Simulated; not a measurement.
# MgSiH₂ (singlet): one geometry, many settings at distance Si1–H3 = 1.396 Å, part 2 of 2

Gaussian basis; the settings change from run to run. The steps go on from the part before.

**8. CCSD(T)/pcseg-2**

Contents of in.yaml:

```yaml
crystal:
  periodic: [false, false, false]
  atoms:
    - {symbol: Si, position_ang: [0.000000, -0.073235, 1.273670]}
    - {symbol: Mg, position_ang: [0.000000, 0.028542, -1.395282]}
    - {symbol: H, position_ang: [0.000000, 1.322758, 1.269212]}
    - {symbol: H, position_ang: [0.000000, 0.029624, -3.113897]}
basis:
  gaussian: {orbitals: pcseg-2}
magnetization: {spin_polarized: false}
hamiltonian: {xc: {name: B3LYP}}
correlation: {method: ccsd_t, electrons: valence}
accuracy: high
scf: {lower_state_search: full}
```

Run with:

```console
$ dft run in.yaml --threads 1 --pin off --events-out ev --progress --plain --max-ram 2393MiB
```

What it wrote (excerpt; [...] marks lines left out):

```text
Functional definition: B3LYP
  name "B3LYP"
  cite "Stephens, Devlin, Chabalowski & Frisch, J. Phys. Chem. 98, 11623 (1994) doi:10.1021/j100096a001"
  cite "Becke, Phys. Rev. A 38, 3098 (1988) doi:10.1103/PhysRevA.38.3098"
  cite "Lee, Yang & Parr, Phys. Rev. B 37, 785 (1988) doi:10.1103/PhysRevB.37.785"
  cite "Vosko, Wilk & Nusair, Can. J. Phys. 58, 1200 (1980) doi:10.1139/p80-159"
[...]
1300 factors; integrals over basis functions are off by at most 1.3e-8 eV
[...]
mean field -13353.57219458 eV, -490.7347267747 hartree, gradient 4.0e-8 eV, S^2 0.000000; 0 other end points of the search recorded, 0 dependent functions left out; unrestricted orbitals would lower it
6 core orbitals not correlated: weight in the atoms' cores, before any rotation towards them, 1.000 or more for the frozen orbitals, at most 0.000 for the correlated occupied ones
reference -13322.55443061 eV, -489.5948449733 hartree; 8, 8 occupied and 67, 67 virtual orbitals, 1300 factors
second order -4.19470874 eV of doubles, -0.21142558 eV of singles
cycle   1  -4.89189682 eV  change   -4.9e-1 eV  update   6.9e-2
[...]
cycle  25  -5.16494733 eV  change  -2.1e-10 eV  update   1.6e-9
perturbative correction -0.14786378 eV, -0.0054338936 hartree
Total energy: -13327.86724172 eV, -489.7900871803 hartree
```

Run time: 9.5 s. Hardware: 1 thread of Arm Neoverse V1, shared host; peak memory 0.34 GiB.

From the report: correlation -5.3128 eV; T1 0.014; largest double amplitude 0.09. The orbitals are Kohn-Sham ones, so correlation energy and T1 don't compare with those on Hartree-Fock orbitals.

**9. MRCISD+Q(relaxed)(2,6)/def2-mTZVP**

Contents of in.yaml:

```yaml
crystal:
  periodic: [false, false, false]
  atoms:
    - {symbol: Si, position_ang: [0.000000, -0.073235, 1.273670]}
    - {symbol: Mg, position_ang: [0.000000, 0.028542, -1.395282]}
    - {symbol: H, position_ang: [0.000000, 1.322758, 1.269212]}
    - {symbol: H, position_ang: [0.000000, 0.029624, -3.113897]}
basis:
  gaussian: {orbitals: def2-mTZVP}
correlation: {method: fic_mrcisd_q_relaxed, electrons: outside_noble_gas, active_space: {window: {electrons: 2, orbitals: 6}, states: [{multiplicity: 1, weights: [0.5, 0.5, 0.5]}]}}
accuracy: high
scf: {lower_state_search: off}
```

The command is unchanged.

What it wrote (excerpt; [...] marks lines left out):

```text
Functional definition: HF
  name "HF"
  cite "Fock, Z. Phys. 61, 126 (1930) doi:10.1007/BF01340294"
  parent pbe
[...]
761 factors; integrals over basis functions are off by at most 3.8e-9 eV
[...]
mean field -13322.61281246 eV, -489.5969904665 hartree, gradient 3.0e-8 eV, S^2 0.000000; 0 other end points of the search recorded, 0 dependent functions left out
reference -13322.61281246 eV, -489.5969904665 hartree; 14, 14 occupied and 28, 28 virtual orbitals, 761 factors
state -13322.95035252 eV, -489.6093948351 hartree
state -13321.76817619 eV, -489.5659506563 hartree
state -13320.00489082 eV, -489.5011511140 hartree
contracted CI cycle   1: correlation 0.00000000 eV, 0.0000000000 hartree, residual 1.10e1 eV
contracted CI cycle   2: correlation -2.44088124 eV, -0.0897007311 hartree, residual 2.58e0 eV
[...]
contracted CI cycle  64: correlation -2.79990982 eV, -0.1028947879 hartree, residual 9.32e-6 eV
contracted CI cycle  65: correlation -2.79990982 eV, -0.1028947879 hartree, residual 1.96e-6 eV
contracted CI cycle  66: correlation -2.79990982 eV, -0.1028947879 hartree, residual 1.30e-6 eV
contracted CI cycle  67: correlation -2.79990982 eV, -0.1028947879 hartree, residual 1.45e-5 eV
contracted CI cycle  68: correlation -2.79990982 eV, -0.1028947879 hartree, residual 1.09e-6 eV
contracted CI cycle  69: correlation -2.79990982 eV, -0.1028947879 hartree, residual 7.40e-7 eV
contracted CI cycle  70: correlation -2.79990982 eV, -0.1028947879 hartree, residual 1.28e-6 eV
contracted CI cycle  71: correlation -2.79990982 eV, -0.1028947879 hartree, residual 4.68e-7 eV
state -13320.00489082 eV, -489.5011511140 hartree; corrected -13323.09661928 eV, -489.6147700394 hartree
Total energy: -13324.56394855 eV, -489.6686933952 hartree
Checks for a lower state left out: stability, starts, cluster_reference, orbital_swaps, neighbouring_geometries, increment
```

Wall time 6.5 s (1 thread of Arm Neoverse V1, shared host).

From the report: 18 determinants; active occupations (of the averaged states) 0.99, 0.99, 0.01, 0.01, 0.00, 0.00.

**10. CASCI(4,6)/6-31G**

Contents of in.yaml:

```yaml
crystal:
  periodic: [false, false, false]
  atoms:
    - {symbol: Si, position_ang: [0.000000, -0.073235, 1.273670]}
    - {symbol: Mg, position_ang: [0.000000, 0.028542, -1.395282]}
    - {symbol: H, position_ang: [0.000000, 1.322758, 1.269212]}
    - {symbol: H, position_ang: [0.000000, 0.029624, -3.113897]}
basis:
  gaussian: {orbitals: 6-31G}
correlation: {active_space: {window: {electrons: 4, orbitals: 6}, fixed_orbitals: true, states: [{multiplicity: 1, weights: [1, 1]}, {multiplicity: 3, weights: [1]}]}}
scf: {lower_state_search: light}
output: {forces: true}
```

The command is unchanged.

What it wrote (excerpt; [...] marks lines left out):

```text
Functional definition: HF
  name "HF"
  cite "Fock, Z. Phys. 61, 126 (1930) doi:10.1007/BF01340294"
  parent pbe
[...]
609 factors; integrals over basis functions are off by at most 1.5e-7 eV
[...]
mean field -13321.30436113 eV, -489.5489057673 hartree, gradient 3.0e-6 eV, S^2 0.000000; 4 other end points of the search recorded, 0 dependent functions left out
reference -13321.30436113 eV, -489.5489057673 hartree; 14, 14 occupied and 16, 16 virtual orbitals, 609 factors
state -13321.49720939 eV, -489.5559928101 hartree
state -13320.35649919 eV, -489.5140724833 hartree
state -13321.38740024 eV, -489.5519573981 hartree
[...]
Total energy: -13321.08036961 eV, -489.5406742305 hartree
Atom 0 at     0.000000    -0.073235     1.273670 Å, force     0.000000    -2.641891    -0.507763 eV/Å
Atom 1 at     0.000000     0.028542    -1.395282 Å, force    -0.000000    -0.407415     0.024127 eV/Å
Atom 2 at     0.000000     1.322758     1.269212 Å, force    -0.000000     2.989876     0.588562 eV/Å
Atom 3 at     0.000000     0.029624    -3.113897 Å, force     0.000000     0.059430    -0.104926 eV/Å
Dipole moment:    -0.000000     0.147669    -0.083047 e Å
```

Run time: 0.81 s. Hardware: 1 thread of Arm Neoverse V1, shared host.

From the report: 113 determinants; active occupations (of the averaged states) 1.99, 1.32, 0.68, 0.01, 0.00, 0.00.

**11. All runs side by side**

 † marks a result that the program doubts.

```csv
level,correlated,functions,energy (eV),time
"MRCISD+Q(4,5)/6-31G (excited root 1 of an average)",all,30,-13322.8287,3.1 s
CISD/6-31G (beside a point charge),valence,30,-13323.2611,0.97 s
CCSD(T)/6-31G* (on PBE0 orbitals),valence,42,-13325.7082,1.4 s
"MRCISD+Q(6,5)/6-31G †",all,30,-13323.7583,3.4 s
"NEVPT2(8,7)/6-31G (mean of several states)",all,30,-13321.8777,7.5 s
"MRCISD+Q(relaxed)(4,3)/STO-3G (beside a point charge, relativity set) †",valence,20,-13183.8347,0.75 s
CCSD(T)/pcseg-2 (on B3LYP orbitals),valence,81,-13327.8672,9.5 s
"MRCISD+Q(relaxed)(2,6)/def2-mTZVP (mean of several states)",outside noble gas,42,-13324.5639,6.5 s
"CASCI(4,6)/6-31G (mean of several states)",,30,-13321.0804,0.81 s
```

**12. Summary of results**

What follows sums up all 2 parts.

```
quantity                                                                            value
    runs                                                                                9
quickest  MRCISD+Q(relaxed)(4,3)/STO-3G (beside a point charge, relativity set) †, 0.75 s
 slowest                                       CCSD(T)/pcseg-2 (on B3LYP orbitals), 9.5 s
```

What this shows: Total energies in different bases, with other cores or another treatment of relativity can't be set against each other. CCSD(T)/pcseg-2 (on B3LYP orbitals) took 13 times as long as MRCISD+Q(relaxed)(4,3)/STO-3G (beside a point charge, relativity set) †; the jobs differ in more than the method.
